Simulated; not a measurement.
**SiNH (singlet): PBE0, B3LYP, r2SCAN0 over a scan of the distance Si1–N2, 6-31G**

How well do these functionals follow the top wave-function level for SiNH (singlet) over a scan of the distance Si1–N2?

Method: 6-31G, all electrons in the functionals; program: unnamed code, Gaussian basis.

Plan: PBE0, B3LYP, r2SCAN0, at 1.258 Å; 1.421 Å; 1.546 Å; 1.666 Å; 1.872 Å; 2.150 Å; 2.454 Å; 2.818 Å; 3.327 Å; 4.137 Å; 5.242 Å.

19 further runs of the same task are left out: 18 that didn't finish, 1 set aside as unsound or not needed.

**1. The geometry**

The geometry derives from a PBE0/def2-TZVP stationary point (not a proven minimum). One bond is set to the value named and the two fragments are kept rigid.

3 atoms, charge 0, spin multiplicity 1.

Atoms are counted from 1 here; the program's logs count them from 0.

Bond lengths: Si1–N2 1.546 Å, N2–H3 1.000 Å. Angles: Si1–N2–H3 180.0°.

No dispersion term is added. B3LYP takes the VWN-RPA correlation.

The geometry shown and the zero of energy belong to the point 1.546 Å. The yardstick, FCI, and other wave-function levels (R restricted, U unrestricted, valence and pair active spaces) come from earlier runs.

**2. PBE0, 1.258 Å**

in.yaml reads:

```yaml
crystal:
  periodic: [false, false, false]
  atoms:
    - {symbol: Si, position_ang: [0.000000, 0.000000, 1.171872]}
    - {symbol: N, position_ang: [0.000000, 0.000000, -0.086128]}
    - {symbol: H, position_ang: [0.000000, 0.000000, -1.085744]}
basis:
  gaussian: {orbitals: 6-31G}
hamiltonian: {xc: {name: PBE0}}
output: {orbitals: {seedname: orbitals}}
```

Command:

```sh
dft run in.yaml --threads 1 --pin off --events-out ev --progress --plain --max-ram 2393MiB
```

Output, shortened:

```text
Functional definition: PBE0
  name "PBE0"
  cite "Adamo & Barone, J. Chem. Phys. 110, 6158 (1999) doi:10.1063/1.478522"
  cite "Perdew, Burke & Ernzerhof, Phys. Rev. Lett. 77, 3865 (1996) doi:10.1103/PhysRevLett.77.3865"
  parent pbe
[...]
309 factors; integrals over basis functions are off by at most 2.1e-4 eV
[...]
mean field -9371.26015060 eV, -344.3874584663 hartree, gradient 4.0e-5 eV, S^2 0.000000; 0 other end points of the search recorded, 0 dependent functions left out
reference -9371.26016861 eV, -344.3874591282 hartree; 11, 11 occupied and 13, 13 virtual orbitals, 309 factors
Total energy: -9371.26016861 eV, -344.3874591282 hartree
```

It took 1 s on 1 thread of AMD EPYC, shared host.

Orbitals, density, ELF and potential are computed afterwards from the orbital file.

Frontier orbitals at PBE0/6-31G, with the share of their density that lies nearest to each atom:

```csv
orbital,energy (eV),lies on
HOMO-1,-9.69,N2 68 %; Si1 25 %; H3 7 %
HOMO,-7.81,Si1 90 %; N2 8 %
LUMO,-0.02,Si1 76 %; N2 21 %
```

ELF in a plane through or near 3 of the atoms.

Ten even steps from '0' (0.00) to '9' (1.00):
```
0000000000000000000000000000
0000000000000000001222100000
0000000000000000013466431000
0000000000012222235788875100
0000000000123333346789986300
0000000001235565557899998620
0000000123356777545899999840
0000001578767888410389999961
0000004899986567345149999972
0000005999984216378529999972
0000005999994316367529999972
0000004899986567346149999972
0000002577767888411389999961
0000000133456777545899999840
0000000001235565557899998620
0000000000123333346789986300
0000000000012222235788875100
0000000000000000013466431000
0000000000000000001222100000
0000000000000000000000000000
```
The map spans 7.5 Å across and 5.2 Å up, centred on the molecule. Atoms in the plane (x, y in Å): Si1 (1.2, 0.0), N2 (-0.1, 0.0), H3 (-1.1, 0.0).

On the surface of density 0.002 e/bohr³ the electrostatic potential runs from -0.72 V near Si1 to 1.68 V near H3.

**3. PBE0, 1.421 Å**

in.yaml reads:

```yaml
crystal:
  periodic: [false, false, false]
  atoms:
    - {symbol: Si, position_ang: [0.000000, 0.000000, 1.280539]}
    - {symbol: N, position_ang: [0.000000, 0.000000, -0.140461]}
    - {symbol: H, position_ang: [0.000000, 0.000000, -1.140077]}
basis:
  gaussian: {orbitals: 6-31G}
hamiltonian: {xc: {name: PBE0}}
output: {orbitals: {seedname: orbitals}}
```

Same command.

Output, shortened:

```text
Functional definition: PBE0
  name "PBE0"
  cite "Adamo & Barone, J. Chem. Phys. 110, 6158 (1999) doi:10.1063/1.478522"
  cite "Perdew, Burke & Ernzerhof, Phys. Rev. Lett. 77, 3865 (1996) doi:10.1103/PhysRevLett.77.3865"
  parent pbe
[...]
307 factors; integrals over basis functions are off by at most 2.3e-4 eV
[...]
mean field -9375.37316046 eV, -344.5386087906 hartree, gradient 2.6e-6 eV, S^2 0.000000; 0 other end points of the search recorded, 0 dependent functions left out
reference -9375.37317889 eV, -344.5386094681 hartree; 11, 11 occupied and 13, 13 virtual orbitals, 307 factors
Total energy: -9375.37317889 eV, -344.5386094681 hartree
```

It took 1.8 s on 1 thread of AMD EPYC, shared host.

**4. PBE0, 1.546 Å**

in.yaml reads:

```yaml
crystal:
  periodic: [false, false, false]
  atoms:
    - {symbol: Si, position_ang: [0.000000, 0.000000, -1.363630]}
    - {symbol: N, position_ang: [0.000000, 0.000000, 0.182007]}
    - {symbol: H, position_ang: [0.000000, 0.000000, 1.181623]}
basis:
  gaussian: {orbitals: 6-31G}
hamiltonian: {xc: {name: PBE0}}
output: {forces: true, orbitals: {seedname: orbitals}}
```

The command is unchanged.

Output, shortened:

```text
Functional definition: PBE0
  name "PBE0"
  cite "Adamo & Barone, J. Chem. Phys. 110, 6158 (1999) doi:10.1063/1.478522"
  cite "Perdew, Burke & Ernzerhof, Phys. Rev. Lett. 77, 3865 (1996) doi:10.1103/PhysRevLett.77.3865"
  parent pbe
[...]
305 factors; integrals over basis functions are off by at most 2.4e-4 eV
[...]
reference -9376.29690837 eV, -344.5725559003 hartree; 11, 11 occupied and 13, 13 virtual orbitals, 305 factors
Total energy: -9376.29690837 eV, -344.5725559003 hartree
Atom 0 at     0.000000     0.000000    -1.363630 Å, force     0.000000     0.000000    -2.623304 eV/Å
Atom 1 at     0.000000     0.000000     0.182007 Å, force    -0.000000     0.000000     2.593781 eV/Å
Atom 2 at     0.000000     0.000000     1.181623 Å, force     0.000000    -0.000000     0.029523 eV/Å
Dipole moment:    -0.000000    -0.000000     0.082806 e Å
```

Wall time 1.9 s (1 thread of AMD EPYC, shared host).

**5. PBE0, 1.666 Å**

in.yaml reads:

```yaml
crystal:
  periodic: [false, false, false]
  atoms:
    - {symbol: Si, position_ang: [0.000000, 0.000000, -1.443872]}
    - {symbol: N, position_ang: [0.000000, 0.000000, 0.222128]}
    - {symbol: H, position_ang: [0.000000, 0.000000, 1.221744]}
basis:
  gaussian: {orbitals: 6-31G}
magnetization: {spin_polarized: true, initial_magnetization: 0}
hamiltonian: {xc: {name: PBE0}}
output: {orbitals: {seedname: orbitals}}
```

Launched as before.

Output, shortened:

```text
Functional definition: PBE0
  name "PBE0"
  cite "Adamo & Barone, J. Chem. Phys. 110, 6158 (1999) doi:10.1063/1.478522"
  cite "Perdew, Burke & Ernzerhof, Phys. Rev. Lett. 77, 3865 (1996) doi:10.1103/PhysRevLett.77.3865"
  parent pbe
[...]
304 factors; integrals over basis functions are off by at most 2.6e-4 eV
[...]
mean field -9376.23794515 eV, -344.5703890418 hartree, gradient 2.4e-6 eV, S^2 0.000000; 1 other end points of the search recorded, 0 dependent functions left out
reference -9376.23796346 eV, -344.5703897146 hartree; 11, 11 occupied and 13, 13 virtual orbitals, 304 factors
Total energy: -9376.23796346 eV, -344.5703897146 hartree
```

Run time: 2.1 s. Hardware: 1 thread of AMD EPYC, shared host.

From the report: ⟨S²⟩ of the determinant 0.000 (pure singlet: 0.00).

From 1.546 Å: +0.059 eV.

**6. PBE0, 1.872 Å**

in.yaml reads:

```yaml
crystal:
  periodic: [false, false, false]
  atoms:
    - {symbol: Si, position_ang: [0.000000, 0.000000, 1.581205]}
    - {symbol: N, position_ang: [0.000000, 0.000000, -0.290795]}
    - {symbol: H, position_ang: [0.000000, 0.000000, -1.290411]}
basis:
  gaussian: {orbitals: 6-31G}
magnetization: {spin_polarized: true, initial_magnetization: 0}
hamiltonian: {xc: {name: PBE0}}
output: {forces: true, orbitals: {seedname: orbitals}}
```

Launched as before.

Output, shortened:

```text
Functional definition: PBE0
  name "PBE0"
  cite "Adamo & Barone, J. Chem. Phys. 110, 6158 (1999) doi:10.1063/1.478522"
  cite "Perdew, Burke & Ernzerhof, Phys. Rev. Lett. 77, 3865 (1996) doi:10.1103/PhysRevLett.77.3865"
  parent pbe
[...]
304 factors; integrals over basis functions are off by at most 3.0e-4 eV
[...]
reference -9375.10346552 eV, -344.5286976844 hartree; 11, 11 occupied and 13, 13 virtual orbitals, 304 factors
Total energy: -9375.10346552 eV, -344.5286976844 hartree
Atom 0 at     0.000000     0.000000     1.581205 Å, force     0.000000     0.000000    -7.134118 eV/Å
Atom 1 at     0.000000     0.000000    -0.290795 Å, force    -0.000000    -0.000000     7.703471 eV/Å
Atom 2 at     0.000000     0.000000    -1.290411 Å, force     0.000000     0.000000    -0.569353 eV/Å
Dipole moment:     0.000000    -0.000000     0.106662 e Å
```

It took 2.6 s on 1 thread of AMD EPYC, shared host.

From the report: ⟨S²⟩ of the determinant 0.000 (pure singlet: 0.00).

From 1.546 Å: +1.193 eV.

The fields below are evaluated on a grid from the run's orbitals.

Frontier orbitals at PBE0/6-31G (alpha spin), with the share of their density that lies nearest to each atom:

```csv
orbital,energy (eV),lies on
HOMO-1,-7.01,N2 70 %; Si1 23 %; H3 7 %
HOMO,-7.01,N2 70 %; Si1 23 %; H3 7 %
LUMO,-1.96,Si1 70 %; N2 26 %
```

ELF in a plane through or near 3 of the atoms.

Values, 10 rows by 14 columns:
```
0.00 0.00 0.00 0.00 0.00 0.00 0.00 0.01 0.02 0.06 0.06 0.03 0.00 0.00
0.00 0.00 0.00 0.00 0.00 0.02 0.10 0.12 0.15 0.40 0.56 0.42 0.06 0.00
0.00 0.00 0.00 0.00 0.02 0.13 0.39 0.42 0.33 0.65 0.83 0.79 0.31 0.02
0.00 0.00 0.00 0.08 0.28 0.37 0.69 0.74 0.54 0.61 0.87 0.94 0.70 0.11
0.00 0.00 0.00 0.57 0.97 0.92 0.65 0.82 0.31 0.48 0.20 0.92 0.85 0.24
0.00 0.00 0.00 0.71 1.00 0.98 0.46 0.73 0.21 0.83 0.50 0.86 0.87 0.27
0.00 0.00 0.00 0.30 0.74 0.68 0.77 0.81 0.48 0.17 0.42 0.95 0.80 0.18
0.00 0.00 0.00 0.01 0.08 0.23 0.56 0.61 0.47 0.74 0.91 0.90 0.53 0.05
0.00 0.00 0.00 0.00 0.01 0.08 0.28 0.31 0.26 0.57 0.77 0.69 0.21 0.01
0.00 0.00 0.00 0.00 0.00 0.00 0.01 0.03 0.07 0.21 0.27 0.14 0.01 0.00
```
The map spans 8.4 Å across and 5.2 Å up, centred on the molecule. Atoms in the plane (x, y in Å): Si1 (1.6, 0.0), N2 (-0.3, 0.0), H3 (-1.3, 0.0).

On the surface of density 0.002 e/bohr³ the electrostatic potential runs from -1.08 V near N2 to 1.51 V near H3.

**7. PBE0, 2.150 Å**

in.yaml reads:

```yaml
crystal:
  periodic: [false, false, false]
  atoms:
    - {symbol: Si, position_ang: [0.000000, 0.000000, 1.766539]}
    - {symbol: N, position_ang: [0.000000, 0.000000, -0.383461]}
    - {symbol: H, position_ang: [0.000000, 0.000000, -1.383077]}
basis:
  gaussian: {orbitals: 6-31G}
magnetization: {spin_polarized: true, initial_magnetization: 0}
hamiltonian: {xc: {name: PBE0}}
output: {forces: true, orbitals: {seedname: orbitals}}
```

The command is unchanged.

Output:

```text
Functional definition: PBE0
  name "PBE0"
  cite "Adamo & Barone, J. Chem. Phys. 110, 6158 (1999) doi:10.1063/1.478522"
  cite "Perdew, Burke & Ernzerhof, Phys. Rev. Lett. 77, 3865 (1996) doi:10.1103/PhysRevLett.77.3865"
  parent pbe
  parameter a = 0.25
  parameter kappa = 0.804
  parameter beta = 0.06672455060314922
  exchange = (1 - a)*pbe_x(kappa = kappa, mu = beta*pi^2/3) + a*exact_x
  correlation = pbe_c(beta = beta)
304 factors; integrals over basis functions are off by at most 3.0e-4 eV
mean field evaluation 1: about -9356.1072 eV, gradient 5.2e1 eV
mean field evaluation 2: about -9239.0128 eV, gradient 9.4e1 eV
mean field evaluation 4: about -9369.1168 eV, gradient 2.6e1 eV
mean field evaluation 8: about -9372.9542 eV, gradient 1.2e0 eV
mean field evaluation 16: about -9372.9718 eV, gradient 1.2e-5 eV
mean field evaluation 32: about -9373.3286 eV, gradient 3.3e-3 eV
mean field evaluation 64: about -9368.7540 eV, gradient 1.1e1 eV
mean field evaluation 96: about -9373.3267 eV, gradient 2.8e-2 eV
mean field -9373.32855617 eV, -344.4634709690 hartree, gradient 2.2e-5 eV, S^2 0.905123; 8 other end points of the search recorded, 0 dependent functions left out
the calculation of the forces begins
reference -9373.32857552 eV, -344.4634716802 hartree; 11, 11 occupied and 13, 13 virtual orbitals, 304 factors
Total energy: -9373.32857552 eV, -344.4634716802 hartree
Atom 0 at     0.000000     0.000000     1.766539 Å, force     0.000000    -0.000000    -5.291374 eV/Å
Atom 1 at     0.000000     0.000000    -0.383461 Å, force    -0.000000    -0.000000     6.458560 eV/Å
Atom 2 at     0.000000     0.000000    -1.383077 Å, force     0.000000     0.000000    -1.167186 eV/Å
Dipole moment:     0.000000     0.000000    -0.051487 e Å
```

Run time: 9.5 s. Hardware: 1 thread of AMD EPYC, shared host.

From the report: ⟨S²⟩ of the determinant 0.905 (pure singlet: 0.00). The determinant is far from a pure spin state, so its energy mixes those of several spin states (harmless only where they are near-degenerate, as at dissociation).

From 1.546 Å: +2.968 eV.

**8. PBE0, 2.454 Å**

in.yaml reads:

```yaml
crystal:
  periodic: [false, false, false]
  atoms:
    - {symbol: Si, position_ang: [0.000000, 0.000000, 1.969205]}
    - {symbol: N, position_ang: [0.000000, 0.000000, -0.484795]}
    - {symbol: H, position_ang: [0.000000, 0.000000, -1.484411]}
basis:
  gaussian: {orbitals: 6-31G}
magnetization: {spin_polarized: true, initial_magnetization: 0}
hamiltonian: {xc: {name: PBE0}}
output: {forces: true, orbitals: {seedname: orbitals}}
```

Launched as before.

Output:

```text
Functional definition: PBE0
  name "PBE0"
  cite "Adamo & Barone, J. Chem. Phys. 110, 6158 (1999) doi:10.1063/1.478522"
  cite "Perdew, Burke & Ernzerhof, Phys. Rev. Lett. 77, 3865 (1996) doi:10.1103/PhysRevLett.77.3865"
  parent pbe
  parameter a = 0.25
  parameter kappa = 0.804
  parameter beta = 0.06672455060314922
  exchange = (1 - a)*pbe_x(kappa = kappa, mu = beta*pi^2/3) + a*exact_x
  correlation = pbe_c(beta = beta)
304 factors; integrals over basis functions are off by at most 3.2e-4 eV
mean field evaluation 1: about -9348.7581 eV, gradient 5.6e1 eV
mean field evaluation 2: about -9212.0885 eV, gradient 8.9e1 eV
mean field evaluation 4: about -9332.4493 eV, gradient 6.9e1 eV
mean field evaluation 8: about -9351.2221 eV, gradient 4.6e1 eV
mean field evaluation 16: about -9370.8605 eV, gradient 2.7e-5 eV
mean field evaluation 32: about -9371.3629 eV, gradient 2.0e0 eV
mean field evaluation 64: about -9372.0875 eV, gradient 1.9e-3 eV
mean field -9372.08750081 eV, -344.4178630257 hartree, gradient 1.0e-5 eV, S^2 1.485075; 6 other end points of the search recorded, 0 dependent functions left out
the calculation of the forces begins
reference -9372.08752209 eV, -344.4178638077 hartree; 11, 11 occupied and 13, 13 virtual orbitals, 304 factors
Total energy: -9372.08752209 eV, -344.4178638077 hartree
Atom 0 at     0.000000     0.000000     1.969205 Å, force     0.000000     0.000000    -2.984246 eV/Å
Atom 1 at     0.000000     0.000000    -0.484795 Å, force    -0.000000    -0.000000     4.638625 eV/Å
Atom 2 at     0.000000     0.000000    -1.484411 Å, force     0.000000     0.000000    -1.654379 eV/Å
Dipole moment:    -0.000000    -0.000000    -0.211034 e Å
```

Wall time 6 s (1 thread of AMD EPYC, shared host).

From the report: ⟨S²⟩ of the determinant 1.485 (pure singlet: 0.00). The determinant is far from a pure spin state, so its energy mixes those of several spin states (harmless only where they are near-degenerate, as at dissociation).

From 1.546 Å: +4.209 eV.

The fields below are evaluated on a grid from the run's orbitals.

Frontier orbitals at PBE0/6-31G (alpha spin), with the share of their density that lies nearest to each atom:

```csv
orbital,energy (eV),lies on
HOMO,-5.56,Si1 78 %; N2 21 %
LUMO,-2.38,N2 72 %; Si1 19 %; H3 9 %
```

ELF in a plane through or near 3 of the atoms.

Values, 10 rows by 14 columns:
```
0.00 0.00 0.00 0.00 0.00 0.00 0.00 0.00 0.03 0.13 0.18 0.06 0.01 0.00
0.00 0.00 0.00 0.00 0.00 0.01 0.04 0.02 0.14 0.55 0.67 0.43 0.11 0.00
0.00 0.00 0.00 0.00 0.02 0.09 0.29 0.17 0.19 0.75 0.87 0.67 0.26 0.01
0.00 0.00 0.00 0.10 0.34 0.35 0.72 0.64 0.26 0.80 0.85 0.83 0.39 0.02
0.00 0.00 0.00 0.54 0.98 0.89 0.59 0.86 0.24 0.11 0.38 0.73 0.43 0.03
0.00 0.00 0.01 0.65 1.00 0.96 0.29 0.87 0.21 0.26 0.78 0.62 0.42 0.03
0.00 0.00 0.00 0.31 0.79 0.66 0.81 0.80 0.26 0.37 0.28 0.82 0.42 0.03
0.00 0.00 0.00 0.02 0.08 0.18 0.53 0.40 0.23 0.83 0.92 0.78 0.34 0.02
0.00 0.00 0.00 0.00 0.01 0.05 0.17 0.10 0.17 0.70 0.82 0.60 0.21 0.01
0.00 0.00 0.00 0.00 0.00 0.00 0.00 0.00 0.09 0.35 0.44 0.22 0.04 0.00
```
The map spans 9.1 Å across and 5.2 Å up, centred on the molecule. Atoms in the plane (x, y in Å): Si1 (2.0, 0.0), N2 (-0.5, 0.0), H3 (-1.5, 0.0).

On the surface of density 0.002 e/bohr³ the electrostatic potential runs from -0.62 V near N2 to 1.86 V near H3.

The spin density lies nearest to N2 48 % (beta excess); Si1 47 %.

**9. PBE0, 2.818 Å**

in.yaml reads:

```yaml
crystal:
  periodic: [false, false, false]
  atoms:
    - {symbol: Si, position_ang: [0.000000, 0.000000, 2.211872]}
    - {symbol: N, position_ang: [0.000000, 0.000000, -0.606128]}
    - {symbol: H, position_ang: [0.000000, 0.000000, -1.605744]}
basis:
  gaussian: {orbitals: 6-31G}
magnetization: {spin_polarized: true, initial_magnetization: 0}
hamiltonian: {xc: {name: PBE0}}
output: {orbitals: {seedname: orbitals}}
```

Launched as before.

Output, shortened:

```text
Functional definition: PBE0
  name "PBE0"
  cite "Adamo & Barone, J. Chem. Phys. 110, 6158 (1999) doi:10.1063/1.478522"
  cite "Perdew, Burke & Ernzerhof, Phys. Rev. Lett. 77, 3865 (1996) doi:10.1103/PhysRevLett.77.3865"
  parent pbe
[...]
304 factors; integrals over basis functions are off by at most 3.7e-4 eV
[...]
mean field -9371.34202205 eV, -344.3904671865 hartree, gradient 1.5e-5 eV, S^2 1.815950; 6 other end points of the search recorded, 0 dependent functions left out
reference -9371.34204317 eV, -344.3904679626 hartree; 11, 11 occupied and 13, 13 virtual orbitals, 304 factors
Total energy: -9371.34204317 eV, -344.3904679626 hartree
```

Wall time 5.5 s (1 thread of AMD EPYC, shared host).

From the report: ⟨S²⟩ of the determinant 1.816 (pure singlet: 0.00). The determinant is far from a pure spin state, so its energy mixes those of several spin states (harmless only where they are near-degenerate, as at dissociation).

From 1.546 Å: +4.955 eV.

[end of part 1 of 3]
